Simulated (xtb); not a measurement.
xtb input (GFN2-xTB) for CHF3 run as a triplet (two unpaired electrons), not in its singlet ground state:

```bash
xtb mol.xyz --gfn 2 --ohess tight --chrg 0 --uhf 2
```
mol.xyz:
```
5

F      1.07119324    -0.60089561    -0.38741570
C      0.01713362     0.02640443     0.08576541
F     -1.06291989    -0.65606812    -0.35433223
F     -0.03420936     1.17634475    -0.51880292
H      0.02061585     0.07436521     1.13320354
```

Output:

```
-----------------------------------------------------------
     |                   =====================                   |
     |                           x T B                           |
     |                   =====================                   |
     |                         S. Grimme                         |
     |          Mulliken Center for Theoretical Chemistry        |
     |                    University of Bonn                     |
      -----------------------------------------------------------

   xtb is free software: you can redistribute it and/or modify it under
   the terms of the GNU Lesser General Public License as published by
   the Free Software Foundation, either version 3 of the License, or
   (at your option) any later version.

   xtb is distributed in the hope that it will be useful,
   but WITHOUT ANY WARRANTY; without even the implied warranty of
   MERCHANTABILITY or FITNESS FOR A PARTICULAR PURPOSE.  See the
   GNU Lesser General Public License for more details.

   Cite this work as:
   * C. Bannwarth, E. Caldeweyher, S. Ehlert, A. Hansen, P. Pracht,
     J. Seibert, S. Spicher, S. Grimme, WIREs Comput. Mol. Sci., 2020, 11,
     e01493. DOI: 10.1002/wcms.1493

   for GFN2-xTB:
   * C. Bannwarth, S. Ehlert and S. Grimme., J. Chem. Theory Comput., 2019,
     15, 1652-1671. DOI: 10.1021/acs.jctc.8b01176
   for GFN1-xTB:
   * S. Grimme, C. Bannwarth, P. Shushkov, J. Chem. Theory Comput., 2017,
     13, 1989-2009. DOI: 10.1021/acs.jctc.7b00118
   for GFN0-xTB:
   * P. Pracht, E. Caldeweyher, S. Ehlert, S. Grimme, ChemRxiv, 2019, preprint.
     DOI: 10.26434/chemrxiv.8326202.v1
   for GFN-FF:
   * S. Spicher and S. Grimme, Angew. Chem. Int. Ed., 2020, 59, 15665-15673.
     DOI: 10.1002/anie.202004239

   for ALPB and GBSA implicit solvation:
   * S. Ehlert, M. Stahn, S. Spicher, S. Grimme, J. Chem. Theory Comput.,
     2021, 17, 4250-4261. DOI: 10.1021/acs.jctc.1c00471

   for ddCOSMO and CPCM-X implicit solvation:
   * M. Stahn, S. Ehlert, S. Grimme, J. Phys. Chem. A,
     2023, XX, XXXX-XXXX. DOI: 10.1021/acs.jpca.3c04382

   for DFT-D4:
   * E. Caldeweyher, C. Bannwarth and S. Grimme, J. Chem. Phys., 2017,
     147, 034112. DOI: 10.1063/1.4993215
   * E. Caldeweyher, S. Ehlert, A. Hansen, H. Neugebauer, S. Spicher,
     C. Bannwarth and S. Grimme, J. Chem. Phys., 2019, 150, 154122.
     DOI: 10.1063/1.5090222
   * E. Caldeweyher, J.-M. Mewes, S. Ehlert and S. Grimme, Phys. Chem. Chem. Phys.
     2020, 22, 8499-8512. DOI: 10.1039/D0CP00502A

   for sTDA-xTB:
   * S. Grimme and C. Bannwarth, J. Chem. Phys., 2016, 145, 054103.
     DOI: 10.1063/1.4959605

   in the mass-spec context:
   * V. Asgeirsson, C. Bauer and S. Grimme, Chem. Sci., 2017, 8, 4879.
[...]
                xx          xy          yy          xz          yz          zz
 q only:       -2.372      -2.077       0.039       0.972       0.673       2.332
  q+dip:       -2.297      -1.212      -0.836       0.547       0.593       3.133
   full:       -2.225      -1.238      -0.742       0.596       0.602       2.967

           -------------------------------------------------
          |                Geometry Summary                 |
           -------------------------------------------------

      molecular mass/u    :       70.0138861
   center of mass at/Å    :        0.0881677       0.0588984       0.0022967
  moments of inertia/u·Å² :        0.4739809E+02   0.1472584E+03   0.1924437E+03
rotational constants/cm⁻¹ :        0.3556606E+00   0.1144765E+00   0.8759773E-01

 * 2 selected distances

     #   Z          #   Z                                           value/Å
     1   9 F        2   6 C                                       1.3186060 (min)
     2   6 C        4   9 F                                       1.3186337 (max)

 * 1 distinct bonds (by element types)

   Z      Z             #   av. dist./Å        max./Å        min./Å
   6 C    9 F           2     1.3186199     1.3186337     1.3186060

           -------------------------------------------------
          |               Frequency Printout                |
           -------------------------------------------------
 projected vibrational frequencies (cm⁻¹)
eigval :       -0.00    -0.00    -0.00    -0.00     0.00     0.00
eigval :       63.43   137.80   192.00   471.29   735.21  1101.01
eigval :     1158.61  1241.55  2686.82
 reduced masses (amu)
   1: 17.87   2: 18.04   3: 18.28   4: 18.52   5: 18.15   6: 18.31   7: 17.57   8: 12.52
   9: 16.45  10: 16.87  11:  4.57  12:  2.22  13: 14.94  14: 13.94  15:  1.78
 IR intensities (km·mol⁻¹)
   1:  0.04   2:  0.07   3:  0.17   4:  0.14   5:  0.07   6:  0.07   7:  6.27   8: 24.43
   9:  8.99  10:  9.50  11: 53.20  12: 24.87  13: 91.95  14:217.71  15:236.62
 Raman intensities (Ä⁴*amu⁻¹)
   1:  0.00   2:  0.00   3:  0.00   4:  0.00   5:  0.00   6:  0.00   7:  0.00   8:  0.00
   9:  0.00  10:  0.00  11:  0.00  12:  0.00  13:  0.00  14:  0.00  15:  0.00
 output can be read by thermo (or use thermo option).
 writing <g98.out> molden fake output.
 recommended (thermochemical) frequency scaling factor: 1.0
           -------------------------------------------------
          |             Thermodynamic Functions             |
           -------------------------------------------------

cs  symmetry found (for desy threshold:  0.10E+00) used in thermo

          ...................................................
          :                      SETUP                      :
          :.................................................:
          :  # frequencies                           9      :
          :  # imaginary freq.                       0      :
          :  linear?                             false      :
          :  only rotor calc.                    false      :
          :  symmetry                               cs      :
Note: The following floating-point exceptions are signalling: IEEE_UNDERFLOW_FLAG IEEE_DENORMAL
normal termination of xtb
          :  rotational number                       1      :
          :  scaling factor                  1.0000000      :
          :  rotor cutoff                   50.0000000 cm⁻¹ :
          :  imag. cutoff                  -20.0000000 cm⁻¹ :
          :.................................................:

    mode    ω/cm⁻¹     T·S(HO)/kcal·mol⁻¹    T·S(FR)/kcal·mol⁻¹   T·S(vib)
   ------------------------------------------------------------------------
       1     63.43    -1.29625 ( 72.14%)    -0.98548 ( 27.86%)    -1.20967
       2    137.80    -0.84502 ( 98.30%)    -0.75595 (  1.70%)    -0.84351
       3    192.00    -0.65845 ( 99.54%)    -0.65777 (  0.46%)    -0.65844
   ------------------------------------------------------------------------

   temp. (K)  partition function   enthalpy   heat capacity  entropy
                                   cal/mol     cal/K/mol   cal/K/mol   J/K/mol
 298.15  VIB   15.0                 1537.158      8.216     10.242
         ROT  0.885E+05              888.752      2.981     25.618
         INT  0.133E+07             2425.910     11.197     35.860
         TR   0.567E+27             1481.254      4.968     38.638
         TOT                        3907.1640    16.1651    74.4981   311.7001

       T/K    H(0)-H(T)+PV         H(T)/Eh          T*S/Eh         G(T)/Eh
   ------------------------------------------------------------------------
    298.15    0.622646E-02    0.239682E-01    0.353965E-01   -0.114283E-01
   ------------------------------------------------------------------------

         :::::::::::::::::::::::::::::::::::::::::::::::::::::
         ::                  THERMODYNAMIC                  ::
         :::::::::::::::::::::::::::::::::::::::::::::::::::::
         :: total free energy         -16.664948764074 Eh   ::
         ::.................................................::
         :: total energy              -16.653520486440 Eh   ::
         :: zero point energy           0.017741718681 Eh   ::
         :: G(RRHO) w/o ZPVE           -0.029169996315 Eh   ::
         :: G(RRHO) contrib.           -0.011428277634 Eh   ::
         :::::::::::::::::::::::::::::::::::::::::::::::::::::

optimized geometry written to: xtbopt.xyz

           -------------------------------------------------
          | TOTAL ENERGY              -16.653520486440 Eh   |
          | TOTAL ENTHALPY            -16.629552305552 Eh   |
          | TOTAL FREE ENERGY         -16.664948764074 Eh   |
          | GRADIENT NORM               0.000148017542 Eh/α |
          | HOMO-LUMO GAP              12.532292521779 eV   |
           -------------------------------------------------

------------------------------------------------------------------------
------------------------------------------------------------------------
 total:
 SCF:
 ANC optimizer:
 analytical hessian:
```

On the triplet surface one C–F bond breaks during the optimisation, which is why only two C–F bonds are listed. The energies, frequencies and thermochemistry are those of a loose CHF2···F complex, with the freed F atom next to the hydrogen, not of intact CHF3.
